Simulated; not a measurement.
# Au(CO)I (CAuIO): a spread of methods and bases, part 2 of 2

Gaussian basis; the settings change from run to run. Earlier steps stand in the parts before.

## 8. PBE0-DH/def2-SVPD

Options: atoms shaken by 0.08 Å.

The input, in.yaml:

```yaml
crystal:
  periodic: [false, false, false]
  atoms:
    - {symbol: Au, position_ang: [-0.036154, -0.081524, -0.700865]}
    - {symbol: C, position_ang: [0.215865, 0.059793, 1.357420]}
    - {symbol: O, position_ang: [0.046898, -0.189626, 2.380861]}
    - {symbol: I, position_ang: [-0.012305, -0.018686, -3.120852]}
basis:
  gaussian: {orbitals: def2-SVPD}
hamiltonian: {xc: {name: PBE0-DH}}
scf: {omitted_lower_state_checks: [starts]}
```

Command:

```sh
dft run in.yaml --threads 2 --pin off --events-out ev --progress --plain --max-ram 4352MiB
```

What it wrote (excerpt; [...] marks lines left out):

```text
Functional definition: PBE0-DH
  name "PBE0-DH"
  cite "Brémond & Adamo, J. Chem. Phys. 135, 024106 (2011) doi:10.1063/1.3604569"
  cite "Perdew, Burke & Ernzerhof, Phys. Rev. Lett. 77, 3865 (1996) doi:10.1103/PhysRevLett.77.3865"
[...]
1196 factors; integrals over basis functions are off by at most 5.8e-4 eV
[...]
mean field -14865.31808889 eV, -546.2903636922 hartree, gradient 3.6e-6 eV, S^2 0.000000; 0 other end points of the search recorded, 0 dependent functions left out
6 core orbitals not correlated: weight in the atoms' cores, before any rotation towards them, 1.000 or more for the frozen orbitals, at most 0.000 for the correlated occupied ones
reference -14865.31811916 eV, -546.2903648046 hartree; 23, 23 occupied and 84, 84 virtual orbitals, 1196 factors
second order -27.01698975 eV of doubles, -0.00000000 eV of singles
Total energy: -14868.69524288 eV, -546.4144718122 hartree
Checks for a lower state left out: starts
```

Run time: 5.5 s. Hardware: 2 threads of Intel Xeon Platinum 8375C at 2.90GHz, shared host.

## 9. r2SCANh/def2-mTZVP

Set apart from the defaults: multiplicity 3, coordinates scaled by 1.25.

The input, in.yaml:

```yaml
crystal:
  periodic: [false, false, false]
  atoms:
    - {symbol: Au, position_ang: [-0.006848, 0.002343, -0.760110]}
    - {symbol: C, position_ang: [0.013517, -0.004378, 1.648126]}
    - {symbol: O, position_ang: [0.025982, -0.008575, 3.061980]}
    - {symbol: I, position_ang: [-0.032652, 0.010610, -3.949996]}
basis:
  gaussian: {orbitals: def2-mTZVP}
magnetization: {spin_polarized: true, initial_magnetization: 2}
hamiltonian: {xc: {name: r2SCANh}}
scf: {omitted_lower_state_checks: [starts]}
output: {forces: true}
```

Same command.

What it wrote (excerpt; [...] marks lines left out):

```text
Functional definition: r2SCANh
  name "r2SCANh"
  cite "Bursch, Neugebauer, Ehlert & Grimme, J. Chem. Phys. 156, 134105 (2022) doi:10.1063/5.0086040"
  cite "Furness, Kaplan, Ning, Perdew & Sun, J. Phys. Chem. Lett. 11, 8208 (2020) doi:10.1021/acs.jpclett.0c02405"
  cite "Furness, Kaplan, Ning, Perdew & Sun, J. Phys. Chem. Lett. 11, 9248 (2020) doi:10.1021/acs.jpclett.0c03077"
  parent r2scan
[...]
1150 factors; integrals over basis functions are off by at most 7.0e-4 eV
[...]
mean field -14874.61435512 eV, -546.6319951751 hartree, gradient 1.4e-11 eV, S^2 2.008731; 0 other end points of the search recorded, 0 dependent functions left out
[...]
reference -14874.61436895 eV, -546.6319956831 hartree; 30, 28 occupied and 85, 87 virtual orbitals, 1150 factors
Total energy: -14874.61436895 eV, -546.6319956831 hartree
Atom 0 at    -0.006848     0.002343    -0.760110 Å, force     0.008013    -0.003257     0.363746 eV/Å
Atom 1 at     0.013517    -0.004378     1.648126 Å, force     0.101446    -0.032858    12.778388 eV/Å
Atom 2 at     0.025982    -0.008575     3.061980 Å, force    -0.110164     0.036292   -13.274767 eV/Å
Atom 3 at    -0.032652     0.010610    -3.949996 Å, force     0.000705    -0.000177     0.132632 eV/Å
Dipole moment:    -0.003151     0.001060    -0.331641 e Å
Checks for a lower state left out: starts
```

Run time: 84 s. Hardware: 2 threads of Intel Xeon Platinum 8375C at 2.90GHz, shared host; peak memory 0.55 GiB.

Largest force 13.275 eV/Å, dipole 1.59 D, ⟨S²⟩ 2.009.

## 10. PBEsol/def2-TZVPP

The input, in.yaml:

```yaml
crystal:
  periodic: [false, false, false]
  atoms:
    - {symbol: Au, position_ang: [-0.005478, 0.001874, -0.608088]}
    - {symbol: C, position_ang: [0.010814, -0.003502, 1.318500]}
    - {symbol: O, position_ang: [0.020786, -0.006860, 2.449584]}
    - {symbol: I, position_ang: [-0.026122, 0.008488, -3.159996]}
basis:
  gaussian: {orbitals: def2-TZVPP}
hamiltonian: {xc: {name: PBEsol}}
scf: {omitted_lower_state_checks: [starts]}
output: {forces: true}
```

The command is unchanged.

What it wrote (excerpt; [...] marks lines left out):

```text
Functional definition: PBEsol
  name "PBEsol"
  cite "Perdew et al., Phys. Rev. Lett. 100, 136406 (2008) doi:10.1103/PhysRevLett.100.136406"
  cite "Perdew, Burke & Ernzerhof, Phys. Rev. Lett. 77, 3865 (1996) doi:10.1103/PhysRevLett.77.3865"
  parent pbesol
[...]
1071 factors; their error is unknown
[...]
mean field -14856.63560220 eV, -545.9712881916 hartree, gradient 3.3e-5 eV, S^2 0.000000; 0 other end points of the search recorded, 0 dependent functions left out
[...]
reference -14856.63563693 eV, -545.9712894677 hartree; 29, 29 occupied and 139, 139 virtual orbitals, 1071 factors
Total energy: -14856.63563693 eV, -545.9712894677 hartree
Atom 0 at    -0.005478     0.001874    -0.608088 Å, force     0.001940    -0.000802     0.155842 eV/Å
Atom 1 at     0.010814    -0.003502     1.318500 Å, force    -0.017613     0.005925    -2.035594 eV/Å
Atom 2 at     0.020786    -0.006860     2.449584 Å, force     0.010734    -0.003596     1.241914 eV/Å
Atom 3 at    -0.026122     0.008488    -3.159996 Å, force     0.004939    -0.001527     0.637838 eV/Å
Dipole moment:     0.004974    -0.001609     0.607160 e Å
Checks for a lower state left out: starts
```

Run time: 2.5 s. Hardware: 2 threads of Intel Xeon Platinum 8375C at 2.90GHz, shared host.

Largest force 2.036 eV/Å, dipole 2.92 D.

## 11. RPBE/def2-mTZVP

Set apart from the defaults: D4 dispersion, the search for lower states set to off.

Edit in.yaml of step 10 so:

```diff
@@ -8,5 +8,5 @@
 basis:
-  gaussian: {orbitals: def2-TZVPP}
-hamiltonian: {xc: {name: PBEsol}}
-scf: {omitted_lower_state_checks: [starts]}
+  gaussian: {orbitals: def2-mTZVP}
+hamiltonian: {xc: {name: RPBE}, dispersion: d4}
+scf: {lower_state_search: off}
 output: {forces: true}
```

Same command.

What it wrote (excerpt; [...] marks lines left out):

```text
Functional definition: RPBE
  name "RPBE"
  cite "Hammer, Hansen & Nørskov, Phys. Rev. B 59, 7413 (1999) doi:10.1103/PhysRevB.59.7413"
  cite "Perdew, Burke & Ernzerhof, Phys. Rev. Lett. 77, 3865 (1996) doi:10.1103/PhysRevLett.77.3865"
[...]
975 factors; their error is unknown
[...]
mean field -14883.31331776 eV, -546.9516761557 hartree, gradient 1.7e-6 eV, S^2 0.000000; 0 other end points of the search recorded, 0 dependent functions left out
[...]
reference -14883.31335277 eV, -546.9516774421 hartree; 29, 29 occupied and 86, 86 virtual orbitals, 975 factors
Total energy: -14883.65381677 eV, -546.9641892634 hartree
Atom 0 at    -0.005478     0.001874    -0.608088 Å, force     0.001273    -0.000506     0.118986 eV/Å
Atom 1 at     0.010814    -0.003502     1.318500 Å, force    -0.020120     0.006817    -2.284537 eV/Å
Atom 2 at     0.020786    -0.006860     2.449584 Å, force     0.020888    -0.007016     2.392764 eV/Å
Atom 3 at    -0.026122     0.008488    -3.159996 Å, force    -0.002041     0.000705    -0.227214 eV/Å
Dipole moment:     0.005246    -0.001698     0.639751 e Å
Checks for a lower state left out: stability, starts, cluster_reference, orbital_swaps, neighbouring_geometries, increment
```

Wall time 1.2 s (2 threads of Intel Xeon Platinum 8375C at 2.90GHz, shared host).

Largest force 2.393 eV/Å, dipole 3.07 D.

## 12. wB97M-V/def2-TZVP

Options: atoms shaken by 0.03 Å, finite nuclei, a point charge of -1.00 e beside it, relativity set to none.

The input, in.yaml:

```yaml
crystal:
  periodic: [false, false, false]
  atoms:
    - {symbol: Au, position_ang: [-0.005471, -0.020193, -0.584697]}
    - {symbol: C, position_ang: [0.017074, 0.017646, 1.300948]}
    - {symbol: O, position_ang: [0.010626, -0.076149, 2.491056]}
    - {symbol: I, position_ang: [-0.045484, 0.003488, -3.134196]}
basis:
  gaussian: {orbitals: def2-TZVP, nuclear_model: gaussian, point_charges: [{charge: -1.00, position_ang: [2.914, 0.612, -0.428]}]}
hamiltonian: {xc: {name: wB97M-V}, pseudopotentials: {relativity: none}}
```

Launched as before.

What it wrote (excerpt; [...] marks lines left out):

```text
Functional definition: wB97M-V
  name "wB97M-V"
  cite "Mardirossian & Head-Gordon, J. Chem. Phys. 144, 214110 (2016) doi:10.1063/1.4952647"
  cite "Becke, J. Chem. Phys. 107, 8554 (1997) doi:10.1063/1.475007"
  cite "Vydrov & Van Voorhis, J. Chem. Phys. 133, 244103 (2010) doi:10.1063/1.3521275"
  # Of w^i u^j: cxij and so on, Table III.
[...]
  gx(w, u) = 1 - cx + cx01*u + cx10*w
  gss(w, u) = css00 + css04*u^4 + css10*w + css20*w^2 + css43*w^4*u^3
  gos(w, u) = cos00 + cos10*w + (cos20 + cos21*u)*w^2 + (cos60 + cos61*u)*w^6
[...]
      + integral(e_c_pw_mod_opposite_spin*gos(b97_w_opposite, b97_u_opposite)) + vv10(b, c)
1081 factors; their error is unknown
218 factors; integrals over basis functions are off by at most 3.2e-5 eV
[...]
mean field -14878.84414601 eV, -546.7874371232 hartree, gradient 6.4e-5 eV, S^2 0.000000; 0 other end points of the search recorded, 0 dependent functions left out
reference -14878.84419014 eV, -546.7874387448 hartree; 29, 29 occupied and 123, 123 virtual orbitals, 1081 factors
Total energy: -14878.84419014 eV, -546.7874387448 hartree
```

Wall time 8 s (2 threads of Intel Xeon Platinum 8375C at 2.90GHz, shared host).

## 13. All runs side by side

```
             level  charge  multiplicity              geometry  functions  energy (eV)   time
   wB97X/def2-TZVP       0             1               relaxed        152   -14883.074   15 s
    RPA/def2-TZVPP       0             1               relaxed        168   -14837.383    6 s
   PBE0/def2-TZVPP      -1             2                shaken        168   -14879.419    8 s
 wB97M-V/def2-SVPD       1             2                shaken        113   -14864.649  2 min
  revPBE/def2-TZVP      -1             2                shaken        152   -14883.982  3.2 s
 r2SCANh/def2-SVPD       0             1                shaken        113   -14881.760   11 s
 PBE0-DH/def2-SVPD       0             1                shaken        113   -14868.695  5.5 s
r2SCANh/def2-mTZVP       0             3                scaled        115   -14874.614   84 s
 PBEsol/def2-TZVPP       0             1               relaxed        168   -14856.636  2.5 s
   RPBE/def2-mTZVP       0             1               relaxed        115   -14883.654  1.2 s
 wB97M-V/def2-TZVP       0             1  shaken, point charge        152   -14878.844    8 s
```

## 14. Results

What follows sums up all 2 parts.

| quantity | value |
| --- | --- |
| runs | 11 |
| quickest | RPBE/def2-mTZVP, 1.2 s |
| slowest | wB97M-V/def2-SVPD, 2 min |
| spread of total energies, same state and geometry | 46.3 eV |
| dipole, same state and geometry | 2.92 to 3.07 D |

**Reading.** Run time spans a factor of 97, from RPBE/def2-mTZVP to wB97M-V/def2-SVPD. The jobs differ in tasks and options as well as level. Total energies at one charge and spin differ by 46 eV between levels, so only differences within one level mean anything. At the PBE0-D4/def2-SVP geometry and in the same state, runs without warnings or point charges leave forces up to 2.39 eV/Å (RPBE/def2-mTZVP).
